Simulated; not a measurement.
# B2+ (doublet): correlated methods under varied settings

What do other methods and options give for B2+ (doublet) at this geometry, and how long do they take?

Program: an electronic-structure code, Gaussian basis. Level of theory: the settings change from run to run. These are calculated values, not measurements.

17 further runs of the same task are left out: 3 for a known fault of the program, 5 that didn't finish, 9 set aside as unsound or not needed.

## Step 1: The system

The geometry is a PBE0/def2-TZVP stationary point (not a proven minimum) of the parent state, kept for this charge and spin.

2 atoms, charge 1, spin multiplicity 2.

Atoms are counted from 1 here; the program's logs count them from 0.

Bond lengths: B1–B2 1.562 Å.

## Step 2: CCSD on ROHF/cc-pVDZ

Input file in.yaml:

```yaml
crystal:
  periodic: [false, false, false]
  atoms:
    - {symbol: B, position_ang: [0.000000, 0.000000, 0.000000]}
    - {symbol: B, position_ang: [0.000000, 0.000000, 1.561787]}
basis:
  gaussian: {orbitals: cc-pVDZ, fitting: {mean_field: def2-universal-jkfit}}
total_charge: 1
magnetization: {spin_polarized: false, initial_magnetization: 1}
hamiltonian: {pseudopotentials: {relativity: none}}
correlation: {method: ccsd, electrons: outside_noble_gas}
```

Launch:

```
> dft run in.yaml --threads 1 --pin off --events-out ev --progress --plain --max-ram 2393MiB
```

The log of the run:

```text
Functional definition: HF
  name "HF"
  cite "Fock, Z. Phys. 61, 126 (1930) doi:10.1007/BF01340294"
  parent pbe
  exchange = exact_x
  correlation = 0
150 factors; integrals over basis functions are off by at most 3.9e-2 eV
mean field evaluation 1: about -1326.2689 eV, gradient 4.8e0 eV
mean field evaluation 2: about -1326.4276 eV, gradient 1.7e0 eV
mean field evaluation 4: about -1326.4495 eV, gradient 8.3e-2 eV
mean field evaluation 8: about -1326.4574 eV, gradient 3.1e-1 eV
mean field evaluation 16: about -1326.5374 eV, gradient 2.2e-1 eV
mean field evaluation 32: about -1326.4496 eV, gradient 5.0e-4 eV
mean field evaluation 64: about -1326.5744 eV, gradient 1.7e0 eV
mean field evaluation 96: about -1316.2440 eV, gradient 3.2e0 eV
mean field evaluation 128: about -1326.4742 eV, gradient 2.3e-1 eV
mean field evaluation 160: about -1326.6197 eV, gradient 5.1e-2 eV
mean field evaluation 192: about -1324.9799 eV, gradient 7.0e0 eV
mean field evaluation 224: about -1324.9498 eV, gradient 7.2e-5 eV
mean field evaluation 256: about -1324.9498 eV, gradient 6.1e-2 eV
mean field -1326.62014635 eV, -48.7523911630 hartree, gradient 2.6e-6 eV, S^2 0.750000; 16 other end points of the search recorded, 0 dependent functions left out
mean field evaluation 288: about -1326.2861 eV, gradient 4.3e0 eV
mean field evaluation 320: about -1326.5108 eV, gradient 2.1e-4 eV
mean field evaluation 352: about -1326.6470 eV, gradient 8.9e-1 eV
mean field evaluation 384: about -1328.5559 eV, gradient 1.8e0 eV
mean field evaluation 416: about -1326.9687 eV, gradient 1.3e0 eV
determinant -1326.62014635 eV, -48.7523911630 hartree, with singles and doubles -1330.20865663 eV, -48.8842664834 hartree
determinant -1326.52993471 eV, -48.7490759464 hartree, with singles and doubles -1330.02302389 eV, -48.8774446060 hartree
determinant -1326.44958726 eV, -48.7461232320 hartree, with singles and doubles -1330.88036472 eV, -48.9089513004 hartree
determinant -1325.14937084 eV, -48.6983411600 hartree, with singles and doubles -1328.75503984 eV, -48.8308470516 hartree
determinant -1324.94983280 eV, -48.6910082722 hartree, with singles and doubles -1328.75879187 eV, -48.8309849362 hartree
determinant -1324.14971297 eV, -48.6616044106 hartree, with singles and doubles -1327.51990275 eV, -48.7854566009 hartree
determinant -1326.44958726 eV, -48.7461232320 hartree, with singles and doubles -1330.87943980 eV, -48.9089173101 hartree
unrestricted determinant -1328.60352693 eV, -48.8252790550 hartree, S^2 1.6877
2 core orbitals not correlated: weight in the atoms' cores, before any rotation towards them, 1.000 or more for the frozen orbitals, at most 0.000 for the correlated occupied ones
reference -1326.44958726 eV, -48.7461232320 hartree; 3, 2 occupied and 23, 24 virtual orbitals, 150 factors
second order -3.19185988 eV of doubles, -0.03916015 eV of singles
cycle   1  -4.42985286 eV  change   -3.2e-7 eV  update   1.8e-6
WARN: the results are in doubt because among natural orbitals full CI differs from the method by -0.177 eV
Total energy: -1330.87944012 eV, -48.9089173219 hartree
In doubt: among natural orbitals full CI differs from the method by -0.177 eV
```

Run time: 1.5 s. Hardware: 1 thread of Intel Xeon Platinum 8375C at 2.90GHz, shared host.

From the report: correlation -4.4299 eV; T1 0.041; largest double amplitude 0.39. Mind the lines of doubt at the end of the log.

## Step 3: NEVPT2(3,2)/cc-pVDZ

Input file in.yaml:

```yaml
crystal:
  periodic: [false, false, false]
  atoms:
    - {symbol: B, position_ang: [0.000000, 0.000000, 0.000000]}
    - {symbol: B, position_ang: [0.000000, 0.000000, 1.561787]}
basis:
  gaussian: {orbitals: cc-pVDZ}
total_charge: 1
magnetization: {spin_polarized: false, initial_magnetization: 1}
correlation: {method: sc_nevpt2, electrons: outside_noble_gas, active_space: {window: {electrons: 3, orbitals: 2}}}
```

Same command.

The log of the run:

```text
Functional definition: HF
  name "HF"
  cite "Fock, Z. Phys. 61, 126 (1930) doi:10.1007/BF01340294"
  parent pbe
  exchange = exact_x
  correlation = 0
266 factors; integrals over basis functions are off by at most 1.4e-3 eV
mean field evaluation 1: about -1326.2669 eV, gradient 4.8e0 eV
mean field evaluation 2: about -1326.2685 eV, gradient 4.8e0 eV
mean field evaluation 4: about -1326.4480 eV, gradient 3.9e-1 eV
mean field evaluation 8: about -1326.4496 eV, gradient 1.5e-6 eV
mean field evaluation 16: about -1326.5274 eV, gradient 5.4e-1 eV
mean field evaluation 32: about -1326.6195 eV, gradient 7.8e-2 eV
mean field evaluation 64: about -1326.4496 eV, gradient 2.8e-2 eV
mean field evaluation 96: about -1326.1434 eV, gradient 6.3e0 eV
mean field evaluation 128: about -1326.4496 eV, gradient 4.3e-4 eV
mean field -1326.62013501 eV, -48.7523907461 hartree, gradient 1.1e-6 eV, S^2 0.750000; 13 other end points of the search recorded, 0 dependent functions left out
reference -1326.52991685 eV, -48.7490752901 hartree; 5, 4 occupied and 23, 24 virtual orbitals, 266 factors
state -1326.62013501 eV, -48.7523907461 hartree
state -1326.62013501 eV, -48.7523907461 hartree; corrected -1328.72688981 eV, -48.8298125571 hartree
WARN: 1 active orbitals are nearly empty or full. The corrections depend on them more than the energy does, and are more stable in an active space without them
Total energy: -1328.72688981 eV, -48.8298125571 hartree
```

It took 0.85 s on 1 thread of Intel Xeon Platinum 8375C at 2.90GHz, shared host.

From the report: 2 determinants; active occupations 2.00, 1.00. The report marks this result as in doubt.

## Step 4: NEVPT4(SD)(3,2)/cc-pVDZ

Input file in.yaml:

```yaml
crystal:
  periodic: [false, false, false]
  atoms:
    - {symbol: B, position_ang: [0.000000, 0.000000, 0.000000]}
    - {symbol: B, position_ang: [0.000000, 0.000000, 1.561787]}
basis:
  gaussian: {orbitals: cc-pVDZ}
total_charge: 1
magnetization: {spin_polarized: false, initial_magnetization: 1}
hamiltonian: {pseudopotentials: {relativity: none}}
correlation: {method: fic_nevpt4_sd, electrons: valence, active_space: {window: {electrons: 3, orbitals: 2}}}
accuracy: high
scf: {lower_state_search: off}
```

Same command.

The log of the run:

```text
Functional definition: HF
  name "HF"
  cite "Fock, Z. Phys. 61, 126 (1930) doi:10.1007/BF01340294"
  parent pbe
  exchange = exact_x
  correlation = 0
these checks for a lower state are left out or cut short: stability, starts, cluster_reference, orbital_swaps, neighbouring_geometries, increment
530 factors; integrals over basis functions are off by at most 2.9e-9 eV
mean field evaluation 1: about -1326.2669 eV, gradient 4.8e0 eV
mean field evaluation 2: about -1326.2685 eV, gradient 4.8e0 eV
mean field evaluation 4: about -1326.4481 eV, gradient 3.9e-1 eV
mean field evaluation 8: about -1326.4496 eV, gradient 5.2e-8 eV
mean field -1326.44960816 eV, -48.7461240002 hartree, gradient 3.6e-8 eV, S^2 0.750000; 0 other end points of the search recorded, 0 dependent functions left out
reference -1326.44960816 eV, -48.7461240002 hartree; 5, 4 occupied and 23, 24 virtual orbitals, 530 factors
state -1326.62013539 eV, -48.7523907602 hartree
state -1326.62013539 eV, -48.7523907602 hartree; corrected -1329.79567848 eV, -48.8690898163 hartree
WARN: 1 active orbitals are nearly empty or full. The corrections depend on them more than the energy does, and are more stable in an active space without them
Total energy: -1329.79567848 eV, -48.8690898163 hartree
Checks for a lower state left out: stability, starts, cluster_reference, orbital_swaps, neighbouring_geometries, increment
```

Wall time 0.45 s (1 thread of Intel Xeon Platinum 8375C at 2.90GHz, shared host).

From the report: 2 determinants; active occupations 2.00, 1.00. The report marks this result as in doubt.

## Step 5: MP2 on ROHF/def2-mTZVP

Input file in.yaml:

```yaml
crystal:
  periodic: [false, false, false]
  atoms:
    - {symbol: B, position_ang: [0.000000, 0.000000, 0.000000]}
    - {symbol: B, position_ang: [0.000000, 0.000000, 1.561787]}
basis:
  gaussian: {orbitals: def2-mTZVP}
total_charge: 1
magnetization: {spin_polarized: false, initial_magnetization: 1}
correlation: {method: mp2, electrons: outside_noble_gas}
scf: {lower_state_search: off}
```

The command is unchanged.

The log of the run:

```text
Functional definition: HF
  name "HF"
  cite "Fock, Z. Phys. 61, 126 (1930) doi:10.1007/BF01340294"
  parent pbe
  exchange = exact_x
  correlation = 0
these checks for a lower state are left out or cut short: stability, starts, cluster_reference, orbital_swaps, neighbouring_geometries, increment
350 factors; integrals over basis functions are off by at most 8.1e-4 eV
mean field evaluation 1: about -1326.3262 eV, gradient 5.2e0 eV
mean field evaluation 2: about -1326.3300 eV, gradient 5.2e0 eV
mean field evaluation 4: about -1326.5234 eV, gradient 3.5e-1 eV
mean field evaluation 8: about -1326.5244 eV, gradient 2.4e-4 eV
mean field -1326.52440085 eV, -48.7488725809 hartree, gradient 1.3e-6 eV, S^2 0.750000; 0 other end points of the search recorded, 0 dependent functions left out
2 core orbitals not correlated: weight in the atoms' cores, before any rotation towards them, 1.000 or more for the frozen orbitals, at most 0.000 for the correlated occupied ones
reference -1326.52440085 eV, -48.7488725809 hartree; 3, 2 occupied and 33, 34 virtual orbitals, 350 factors
second order -3.34856561 eV of doubles, -0.03243507 eV of singles
Total energy: -1329.90540154 eV, -48.8731220644 hartree
Checks for a lower state left out: stability, starts, cluster_reference, orbital_swaps, neighbouring_geometries, increment
```

It took 0.15 s on 1 thread of Intel Xeon Platinum 8375C at 2.90GHz, shared host.

## Step 6: CISD/cc-pVDZ

Input file in.yaml:

```yaml
crystal:
  periodic: [false, false, false]
  atoms:
    - {symbol: B, position_ang: [0.000000, 0.000000, 0.000000]}
    - {symbol: B, position_ang: [0.000000, 0.000000, 1.561787]}
basis:
  gaussian: {orbitals: cc-pVDZ, fitting: {mean_field: def2-universal-jkfit}}
total_charge: 1
magnetization: {spin_polarized: false, initial_magnetization: 1}
correlation: {active_space: {ras: {orbitals: [2, 1, 23], electrons: 5, max_holes: 2, max_particles: 2}, fixed_orbitals: true}}
```

Launched as before.

The log of the run:

```text
Functional definition: HF
  name "HF"
  cite "Fock, Z. Phys. 61, 126 (1930) doi:10.1007/BF01340294"
  parent pbe
  exchange = exact_x
  correlation = 0
150 factors; integrals over basis functions are off by at most 3.9e-2 eV
mean field evaluation 1: about -1326.2689 eV, gradient 4.8e0 eV
mean field evaluation 2: about -1326.4276 eV, gradient 1.7e0 eV
mean field evaluation 4: about -1326.4495 eV, gradient 8.3e-2 eV
mean field evaluation 8: about -1326.4574 eV, gradient 3.1e-1 eV
mean field evaluation 16: about -1326.5374 eV, gradient 2.2e-1 eV
mean field evaluation 32: about -1326.1947 eV, gradient 5.8e0 eV
mean field evaluation 64: about -1318.0743 eV, gradient 8.4e0 eV
mean field -1326.62014635 eV, -48.7523911630 hartree, gradient 2.6e-6 eV, S^2 0.750000; 13 other end points of the search recorded, 0 dependent functions left out
reference -1326.62014635 eV, -48.7523911630 hartree; 5, 4 occupied and 23, 24 virtual orbitals, 150 factors
state -1330.31068825 eV, -48.8880160764 hartree
Total energy: -1330.31068825 eV, -48.8880160764 hartree
```

Wall time 0.73 s (1 thread of Intel Xeon Platinum 8375C at 2.90GHz, shared host).

From the report: 3,270 determinants.

## Step 7: CISD/STO-3G

Input file in.yaml:

```yaml
crystal:
  periodic: [false, false, false]
  atoms:
    - {symbol: B, position_ang: [0.000000, 0.000000, 0.000000]}
    - {symbol: B, position_ang: [0.000000, 0.000000, 1.561787]}
basis:
  gaussian: {orbitals: STO-3G}
total_charge: 1
magnetization: {spin_polarized: false, initial_magnetization: 1}
correlation: {active_space: {ras: {orbitals: [4, 1, 5], electrons: 9, max_holes: 2, max_particles: 2}, fixed_orbitals: true}}
```

Launched as before.

The log of the run:

```text
Functional definition: HF
  name "HF"
  cite "Fock, Z. Phys. 61, 126 (1930) doi:10.1007/BF01340294"
  parent pbe
  exchange = exact_x
  correlation = 0
126 factors; integrals over basis functions are off by at most 2.5e-4 eV
mean field evaluation 1: about -1309.1715 eV, gradient 4.2e0 eV
mean field evaluation 2: about -1309.1798 eV, gradient 4.2e0 eV
mean field evaluation 4: about -1309.3396 eV, gradient 3.1e-1 eV
mean field evaluation 8: about -1309.3404 eV, gradient 5.5e-7 eV
mean field evaluation 16: about -1309.5511 eV, gradient 3.2e-2 eV
mean field evaluation 32: about -1309.5516 eV, gradient 6.6e-5 eV
mean field evaluation 64: about -1309.5516 eV, gradient 2.9e-2 eV
mean field evaluation 96: about -1309.3404 eV, gradient 2.5e-2 eV
mean field evaluation 128: about -1309.6243 eV, gradient 2.9e-1 eV
mean field -1309.62570849 eV, -48.1278570908 hartree, gradient 2.7e-6 eV, S^2 0.750000; 18 other end points of the search recorded, 0 dependent functions left out
reference -1309.62570849 eV, -48.1278570908 hartree; 5, 4 occupied and 5, 6 virtual orbitals, 126 factors
state -1313.12032514 eV, -48.2562818838 hartree
Total energy: -1313.12032514 eV, -48.2562818838 hartree
```

Run time: 0.33 s. Hardware: 1 thread of Intel Xeon Platinum 8375C at 2.90GHz, shared host.

From the report: 576 determinants.

## Step 8: BCCD(T) on ROHF/STO-3G

Input file in.yaml:

```yaml
crystal:
  periodic: [false, false, false]
  atoms:
    - {symbol: B, position_ang: [0.000000, 0.000000, 0.000000]}
    - {symbol: B, position_ang: [0.000000, 0.000000, 1.561787]}
basis:
  gaussian: {orbitals: STO-3G, fitting: {mean_field: def2-universal-jkfit}}
total_charge: 1
magnetization: {spin_polarized: false, initial_magnetization: 1}
correlation: {method: bccd_t, electrons: outside_noble_gas}
accuracy: high
scf: {lower_state_search: off}
output: {forces: true}
```

Launched as before.

The log of the run:

```text
Functional definition: HF
  name "HF"
  cite "Fock, Z. Phys. 61, 126 (1930) doi:10.1007/BF01340294"
  parent pbe
  exchange = exact_x
  correlation = 0
these checks for a lower state are left out or cut short: starts, cluster_reference, orbital_swaps, neighbouring_geometries, increment
150 factors; integrals over basis functions are off by at most 3.1e-3 eV
mean field evaluation 1: about -1309.1868 eV, gradient 4.2e0 eV
mean field evaluation 2: about -1309.3234 eV, gradient 1.6e0 eV
mean field evaluation 4: about -1309.3473 eV, gradient 3.6e-2 eV
mean field evaluation 8: about -1309.3700 eV, gradient 2.5e-1 eV
mean field evaluation 16: about -1309.4679 eV, gradient 1.4e0 eV
mean field -1309.55846101 eV, -48.1253857913 hartree, gradient 9.9e-9 eV, S^2 0.750000; 1 other end points of the search recorded, 0 dependent functions left out
2 core orbitals not correlated: weight in the atoms' cores, before any rotation towards them, 1.000 or more for the frozen orbitals, at most 0.000 for the correlated occupied ones
reference -1309.55846101 eV, -48.1253857913 hartree; 3, 2 occupied and 5, 6 virtual orbitals, 150 factors
second order -1.33541700 eV of doubles, -0.11278256 eV of singles
cycle   1  -1.86022979 eV  change   -6.4e-1 eV  update   9.6e-2
cycle   2  -2.19666619 eV  change   -3.4e-1 eV  update   6.6e-2
cycle   3  -2.78558480 eV  change   -5.9e-1 eV  update   4.9e-2
cycle   4  -2.82303162 eV  change   -3.7e-2 eV  update   2.1e-2
cycle   5  -2.93026240 eV  change   -1.1e-1 eV  update   1.1e-2
cycle   6  -2.88970016 eV  change    4.1e-2 eV  update   6.1e-3
cycle   7  -2.90917556 eV  change   -1.9e-2 eV  update   3.7e-3
cycle   8  -2.91465887 eV  change   -5.5e-3 eV  update   1.5e-3
cycle   9  -2.91504330 eV  change   -3.8e-4 eV  update   8.1e-4
cycle  10  -2.91315467 eV  change    1.9e-3 eV  update   5.9e-4
cycle  11  -2.91412604 eV  change   -9.7e-4 eV  update   4.8e-4
cycle  12  -2.91458463 eV  change   -4.6e-4 eV  update   3.4e-4
cycle  13  -2.91492794 eV  change   -3.4e-4 eV  update   2.0e-4
cycle  14  -2.91478646 eV  change    1.4e-4 eV  update   1.1e-4
cycle  15  -2.91461529 eV  change    1.7e-4 eV  update   4.8e-5
cycle  16  -2.91461303 eV  change    2.3e-6 eV  update   1.9e-5
cycle  17  -2.91461969 eV  change   -6.7e-6 eV  update   8.3e-6
cycle  18  -2.91461965 eV  change    4.1e-8 eV  update   4.0e-6
cycle  19  -2.91462153 eV  change   -1.9e-6 eV  update   2.8e-6
cycle  20  -2.91461970 eV  change    1.8e-6 eV  update   1.3e-6
cycle  21  -2.91462084 eV  change   -1.1e-6 eV  update   7.0e-7
cycle  22  -2.91462196 eV  change   -1.1e-6 eV  update   5.3e-7
cycle  23  -2.91462245 eV  change   -4.9e-7 eV  update   2.3e-7
cycle  24  -2.91462201 eV  change    4.4e-7 eV  update   1.2e-7
cycle  25  -2.91462152 eV  change    4.9e-7 eV  update   8.4e-8
cycle  26  -2.91462134 eV  change    1.8e-7 eV  update   4.7e-8
cycle  27  -2.91462119 eV  change    1.5e-7 eV  update   4.7e-8
cycle  28  -2.91462097 eV  change    2.2e-7 eV  update   3.1e-8
cycle  29  -2.91462091 eV  change    5.6e-8 eV  update   9.1e-9
cycle  30  -2.91462093 eV  change   -1.1e-8 eV  update   4.2e-9
cycle  31  -2.91462093 eV  change   -1.5e-9 eV  update   2.6e-9
cycle  32  -2.91462093 eV  change    1.2e-9 eV  update   1.2e-9
cycle  33  -2.91462093 eV  change   1.2e-10 eV  update  6.9e-10
cycle  34  -2.91462093 eV  change  -3.2e-10 eV  update  4.1e-10
perturbative correction -0.05007278 eV, -0.0018401408 hartree
WARN: these amplitudes may be one of several solutions (largest doubles amplitude 0.25, level shift 3.55 eV)
the calculation of the forces begins
Total energy: -1312.52315471 eV, -48.2343362755 hartree
Atom 0 at     0.000000     0.000000     0.000000 Å, force     0.000000    -0.000000    -9.575736 eV/Å
Atom 1 at     0.000000     0.000000     1.561787 Å, force    -0.000000     0.000000     9.575736 eV/Å
Dipole moment:     0.000000     0.000000    -0.009435 e Å
Checks for a lower state left out: starts, cluster_reference, orbital_swaps, neighbouring_geometries, increment
```

Wall time 0.39 s (1 thread of Intel Xeon Platinum 8375C at 2.90GHz, shared host).

From the report: correlation -2.9647 eV; largest double amplitude 0.25. The report flags that the cluster equations may have other roots.

## Step 9: CASSCF(1,9)/cc-pVDZ

Input file in.yaml:

```yaml
crystal:
  periodic: [false, false, false]
  atoms:
    - {symbol: B, position_ang: [0.000000, 0.000000, 0.000000]}
    - {symbol: B, position_ang: [0.000000, 0.000000, 1.561787]}
basis:
  gaussian: {orbitals: cc-pVDZ}
total_charge: 1
magnetization: {spin_polarized: false, initial_magnetization: 1}
correlation: {active_space: {window: {electrons: 1, orbitals: 9}, states: [{multiplicity: 2, weights: [0.5, 0.5, 1, 1]}], root: 3}}
output: {forces: true}
```

Launched as before.

The log of the run:

```text
Functional definition: HF
  name "HF"
  cite "Fock, Z. Phys. 61, 126 (1930) doi:10.1007/BF01340294"
  parent pbe
  exchange = exact_x
  correlation = 0
487 factors; integrals over basis functions are off by at most 1.5e-7 eV
mean field evaluation 1: about -1326.2669 eV, gradient 4.8e0 eV
mean field evaluation 2: about -1326.2685 eV, gradient 4.8e0 eV
mean field evaluation 4: about -1326.4481 eV, gradient 3.9e-1 eV
mean field evaluation 8: about -1326.4496 eV, gradient 1.1e-6 eV
mean field evaluation 16: about -1326.5274 eV, gradient 5.6e-1 eV
mean field evaluation 32: about -1326.6194 eV, gradient 8.1e-2 eV
mean field evaluation 64: about -1326.4496 eV, gradient 2.8e-2 eV
mean field evaluation 96: about -1326.1435 eV, gradient 6.3e0 eV
mean field evaluation 128: about -1326.4496 eV, gradient 4.3e-4 eV
mean field -1326.62013538 eV, -48.7523907597 hartree, gradient 1.2e-6 eV, S^2 0.750000; 13 other end points of the search recorded, 0 dependent functions left out
reference -1326.62013538 eV, -48.7523907597 hartree; 5, 4 occupied and 23, 24 virtual orbitals, 487 factors
state -1326.49615810 eV, -48.7478346789 hartree
state -1326.43127685 eV, -48.7454503368 hartree
state -1326.43053273 eV, -48.7454229910 hartree
state -1320.31922774 eV, -48.5208366751 hartree
the calculation of the forces begins
Total energy: -1320.31922774 eV, -48.5208366751 hartree
Atom 0 at     0.000000     0.000000     0.000000 Å, force     0.000000    -0.000000   -14.268554 eV/Å
Atom 1 at     0.000000     0.000000     1.561787 Å, force    -0.000000     0.000000    14.268554 eV/Å
Dipole moment:     0.000000     0.000000     0.000000 e Å
```

Wall time 1.5 s (1 thread of Intel Xeon Platinum 8375C at 2.90GHz, shared host).

From the report: 9 determinants; active occupations (of the averaged states) 0.33, 0.33, 0.17, 0.17, 0.00, 0.00, 0.00, 0.00, 0.00.

(Continued in part 2 of 2.)
